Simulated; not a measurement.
# AlP+ (doublet): the correlation ladder at distance Al1–P2 = 3.336 Å, cc-pVTZ

Aim: climb from Hartree-Fock through coupled cluster and multireference methods for AlP+ (doublet) at one geometry and basis, and see what each rung misses.

Method: cc-pVTZ, core rule «outside noble gas», up to 10 orbitals frozen; program: unnamed code, Gaussian basis.

To be run: UHF; CCSD(T) on ROHF; CCSD(T) on UHF; BCCD(T) on ROHF; CISD; CCSDT(Q) on ROHF; CCSDT(Q) on UHF; CASSCF and MRCISD+Q, 3 electrons in 3 orbitals; CASSCF and NEVPT2, 3 electrons in 3 orbitals.

22 further runs of the same task are left out: 8 for a known fault of the program, 1 for a mislabelled method, 9 that didn't finish, 4 set aside as unsound or not needed.

### Step 1. What is computed

The geometry derives from a PBE0/def2-TZVP stationary point (not a proven minimum). One bond is set to the value named and the two fragments are kept rigid.

2 atoms, charge 1, spin multiplicity 2.

Atoms are counted from 1 here; the program's logs count them from 0.

No contacts short enough for the rule that draws bonds.

In the tables R marks a restricted open-shell determinant and U an unrestricted one; 'pair' is the active space of 3 electrons in 3 orbitals; energies count from the table's Hartree-Fock row.

### Step 2. UHF

File in.yaml:

```yaml
crystal:
  periodic: [false, false, false]
  atoms:
    - {symbol: Al, position_ang: [0.000000, 0.000000, 0.000000]}
    - {symbol: P, position_ang: [0.000000, 0.000000, 3.336000]}
basis:
  gaussian: {orbitals: cc-pVTZ}
total_charge: 1
magnetization: {spin_polarized: true, initial_magnetization: 1}
hamiltonian: {xc: hf}
output: {orbitals: {seedname: orbitals}}
```

The run is started by

```console
$ dft run in.yaml --threads 1 --pin off --events-out ev --progress --plain --max-ram 2393MiB
```

What it wrote:

```text
Functional definition: HF
  name "HF"
  cite "Fock, Z. Phys. 61, 126 (1930) doi:10.1007/BF01340294"
  parent pbe
  exchange = exact_x
  correlation = 0
700 factors; their error is unknown
mean field evaluation 1: about -15842.4198 eV, gradient 1.3e1 eV
mean field evaluation 2: about -15844.4482 eV, gradient 4.3e0 eV
mean field evaluation 4: about -15844.6568 eV, gradient 3.9e-1 eV
mean field evaluation 8: about -15845.1188 eV, gradient 5.0e-1 eV
mean field evaluation 16: about -15845.4029 eV, gradient 1.9e0 eV
mean field evaluation 32: about -15847.1466 eV, gradient 1.1e-5 eV
mean field evaluation 64: about -15846.9323 eV, gradient 4.2e0 eV
mean field evaluation 96: about -15841.6434 eV, gradient 2.4e0 eV
mean field evaluation 128: about -15845.9144 eV, gradient 2.0e0 eV
mean field evaluation 160: about -15843.7900 eV, gradient 1.9e0 eV
mean field evaluation 192: about -15845.1195 eV, gradient 1.3e-3 eV
mean field -15847.14661841 eV, -582.3718966447 hartree, gradient 2.2e-6 eV, S^2 1.827664; 7 other end points of the search recorded, 0 dependent functions left out
reference -15847.14661841 eV, -582.3718966447 hartree; 14, 13 occupied and 54, 55 virtual orbitals, 700 factors
Total energy: -15847.14661841 eV, -582.3718966447 hartree
```

It took 4.7 s on 1 thread of Arm Neoverse V1, shared host.

From the report: ⟨S²⟩ of the determinant 1.828 (pure doublet: 0.75). The determinant is far from a pure spin state, so its energy mixes those of several spin states (harmless only where they are near-degenerate, as at dissociation).

### Step 3. CCSD(T) on ROHF

File in.yaml:

```yaml
crystal:
  periodic: [false, false, false]
  atoms:
    - {symbol: Al, position_ang: [0.000000, 0.000000, 0.000000]}
    - {symbol: P, position_ang: [0.000000, 0.000000, 3.336000]}
basis:
  gaussian: {orbitals: cc-pVTZ}
total_charge: 1
magnetization: {spin_polarized: false, initial_magnetization: 1}
correlation: {method: ccsd_t, electrons: outside_noble_gas}
output: {forces: true}
```

The command is unchanged.

What it wrote (excerpt; [...] marks lines left out):

```text
Functional definition: HF
  name "HF"
  cite "Fock, Z. Phys. 61, 126 (1930) doi:10.1007/BF01340294"
  parent pbe
[...]
411 factors; integrals over basis functions are off by at most 1.6e-3 eV
[...]
mean field -15845.82490381 eV, -582.3233245293 hartree, gradient 7.5e-6 eV, S^2 0.750000; 16 other end points of the search recorded, 0 dependent functions left out
[...]
determinant -15845.82490381 eV, -582.3233245293 hartree, with singles and doubles -15850.42717443 eV, -582.4924548549 hartree
determinant -15845.34911241 eV, -582.3058395178 hartree, with singles and doubles -15849.99846978 eV, -582.4767002496 hartree
determinant -15844.98778243 eV, -582.2925608858 hartree, with singles and doubles -15849.68406029 eV, -582.4651459141 hartree
determinant -15838.34397867 eV, -582.0484056011 hartree, with singles and doubles -15844.55438556 eV, -582.2766338446 hartree
[...]
determinant -15845.34911241 eV, -582.3058395178 hartree, with singles and doubles -15849.95922902 eV, -582.4752581782 hartree
[...]
unrestricted determinant -15847.14702546 eV, -582.3719116037 hartree, S^2 1.8277
10 core orbitals not correlated: weight in the atoms' cores, before any rotation towards them, 1.000 or more for the frozen orbitals, at most 0.000 for the correlated occupied ones
reference -15845.82490381 eV, -582.3233245293 hartree; 4, 3 occupied and 54, 55 virtual orbitals, 411 factors
second order -3.43237817 eV of doubles, -0.08147598 eV of singles
cycle   1  -4.53021486 eV  change    1.4e-6 eV  update   2.4e-6
[...]
cycle   6  -4.53021460 eV  change   -1.3e-8 eV  update   1.3e-7
perturbative correction -0.17112325 eV, -0.0062886634 hartree
[...]
Total energy: -15850.52624166 eV, -582.4960955086 hartree
Atom 0 at     0.000000     0.000000     0.000000 Å, force     0.000000    -0.000000     0.425633 eV/Å
Atom 1 at     0.000000     0.000000     3.336000 Å, force    -0.000000     0.000000    -0.425633 eV/Å
Dipole moment:     0.000000    -0.000000    -0.887277 e Å
```

Run time: 21 s. Hardware: 1 thread of Arm Neoverse V1, shared host; peak memory 0.25 GiB.

From the report: correlation -4.7013 eV; T1 0.020; largest double amplitude 0.16.

### Step 4. CCSD(T) on UHF

in.yaml, as its differences from that of step 3:

```diff
@@ -8,3 +8,3 @@
 total_charge: 1
-magnetization: {spin_polarized: false, initial_magnetization: 1}
+magnetization: {spin_polarized: true, initial_magnetization: 1}
 correlation: {method: ccsd_t, electrons: outside_noble_gas}
```

Same command.

What it wrote (excerpt; [...] marks lines left out):

```text
Functional definition: HF
  name "HF"
  cite "Fock, Z. Phys. 61, 126 (1930) doi:10.1007/BF01340294"
  parent pbe
[...]
411 factors; integrals over basis functions are off by at most 1.6e-3 eV
[...]
mean field -15847.14702546 eV, -582.3719116037 hartree, gradient 1.8e-6 eV, S^2 1.827664; 24 other end points of the search recorded, 0 dependent functions left out
determinant -15847.14702546 eV, -582.3719116037 hartree, with singles and doubles -15851.04050232 eV, -582.5149942390 hartree
determinant -15847.08974185 eV, -582.3698064699 hartree, with singles and doubles -15851.01545183 eV, -582.5140736505 hartree
determinant -15845.96236447 eV, -582.3283761150 hartree, with singles and doubles -15850.43443012 eV, -582.4927214966 hartree
determinant -15845.49814516 eV, -582.3113163703 hartree, with singles and doubles -15850.00776909 eV, -582.4770419929 hartree
[...]
10 core orbitals not correlated: weight in the atoms' cores, before any rotation towards them, 1.000 or more for the frozen orbitals, at most 0.000 for the correlated occupied ones
reference -15847.14702546 eV, -582.3719116037 hartree; 4, 3 occupied and 54, 55 virtual orbitals, 411 factors
second order -2.77159840 eV of doubles, -0.00000000 eV of singles
cycle   1  -3.86558616 eV  change    7.7e-7 eV  update   4.1e-6
[...]
cycle  14  -3.86558838 eV  change   -2.6e-9 eV  update   2.9e-8
perturbative correction -0.24060338 eV, -0.0088420111 hartree
WARN: the results are in doubt because among natural orbitals the method converges to other amplitudes
[...]
Total energy: -15851.25321722 eV, -582.5228113676 hartree
Atom 0 at     0.000000     0.000000     0.000000 Å, force     0.000000     0.000000     0.282875 eV/Å
Atom 1 at     0.000000     0.000000     3.336000 Å, force    -0.000000    -0.000000    -0.282875 eV/Å
Dipole moment:     0.000000    -0.000000    -1.224519 e Å
In doubt: among natural orbitals the method converges to other amplitudes
```

Wall time 25 s (1 thread of Arm Neoverse V1, shared host).

From the report: ⟨S²⟩ of the determinant 1.828 (pure doublet: 0.75); correlation -4.1062 eV; T1 0.022; largest double amplitude 0.14. The determinant is far from a pure spin state, so its energy mixes those of several spin states (harmless only where they are near-degenerate, as at dissociation). Mind the lines of doubt at the end of the log.

### Step 5. BCCD(T) on ROHF

File in.yaml:

```yaml
crystal:
  periodic: [false, false, false]
  atoms:
    - {symbol: Al, position_ang: [0.000000, 0.000000, 0.000000]}
    - {symbol: P, position_ang: [0.000000, 0.000000, 3.336000]}
basis:
  gaussian: {orbitals: cc-pVTZ}
total_charge: 1
magnetization: {spin_polarized: false, initial_magnetization: 1}
correlation: {method: bccd_t, electrons: outside_noble_gas}
```

The command is unchanged.

What it wrote (excerpt; [...] marks lines left out):

```text
Functional definition: HF
  name "HF"
  cite "Fock, Z. Phys. 61, 126 (1930) doi:10.1007/BF01340294"
  parent pbe
[...]
411 factors; integrals over basis functions are off by at most 1.6e-3 eV
[...]
mean field -15845.82490381 eV, -582.3233245293 hartree, gradient 7.5e-6 eV, S^2 0.750000; 16 other end points of the search recorded, 0 dependent functions left out
[...]
determinant -15845.82490381 eV, -582.3233245293 hartree, with singles and doubles -15850.42717443 eV, -582.4924548549 hartree
determinant -15845.34911241 eV, -582.3058395178 hartree, with singles and doubles -15849.99846978 eV, -582.4767002496 hartree
determinant -15844.98778243 eV, -582.2925608858 hartree, with singles and doubles -15849.68406029 eV, -582.4651459141 hartree
determinant -15838.34397867 eV, -582.0484056011 hartree, with singles and doubles -15844.55438556 eV, -582.2766338446 hartree
determinant -15845.82490381 eV, -582.3233245293 hartree, with singles and doubles -15850.35512006 eV, -582.4898069058 hartree
determinant -15845.34911241 eV, -582.3058395178 hartree, with singles and doubles -15849.95922902 eV, -582.4752581782 hartree
[...]
unrestricted determinant -15847.14702546 eV, -582.3719116037 hartree, S^2 1.8277
10 core orbitals not correlated: weight in the atoms' cores, before any rotation towards them, 1.000 or more for the frozen orbitals, at most 0.000 for the correlated occupied ones
reference -15845.82490381 eV, -582.3233245293 hartree; 4, 3 occupied and 54, 55 virtual orbitals, 411 factors
second order -3.43237817 eV of doubles, -0.08147598 eV of singles
cycle   1  -4.53223335 eV  change   -2.0e-3 eV  update   2.6e-3
[...]
cycle  10  -4.53040500 eV  change   -2.2e-6 eV  update   3.4e-6
perturbative correction -0.17030203 eV, -0.0062584843 hartree
Total energy: -15850.52561085 eV, -582.4960723266 hartree
```

It took 17 s on 1 thread of Arm Neoverse V1, shared host.

From the report: correlation -4.7007 eV; largest double amplitude 0.16.

### Step 6. CISD

in.yaml, as its differences from that of step 5:

```diff
@@ -9,2 +9,2 @@
 magnetization: {spin_polarized: false, initial_magnetization: 1}
-correlation: {method: bccd_t, electrons: outside_noble_gas}
+correlation: {active_space: {ras: {orbitals: [3, 1, 54], electrons: 7, max_holes: 2, max_particles: 2}, fixed_orbitals: true}}
```

Launched as before.

What it wrote (excerpt; [...] marks lines left out):

```text
Functional definition: HF
  name "HF"
  cite "Fock, Z. Phys. 61, 126 (1930) doi:10.1007/BF01340294"
  parent pbe
[...]
411 factors; integrals over basis functions are off by at most 1.6e-3 eV
[...]
mean field -15845.82490381 eV, -582.3233245293 hartree, gradient 7.5e-6 eV, S^2 0.750000; 16 other end points of the search recorded, 0 dependent functions left out
reference -15845.82490381 eV, -582.3233245293 hartree; 14, 13 occupied and 54, 55 virtual orbitals, 411 factors
state -15850.00852248 eV, -582.4770696796 hartree
Total energy: -15850.00852248 eV, -582.4770696796 hartree
```

Wall time 4.7 s (1 thread of Arm Neoverse V1, shared host).

From the report: 19,586 determinants.

(Part 1 of 2 ends here.)
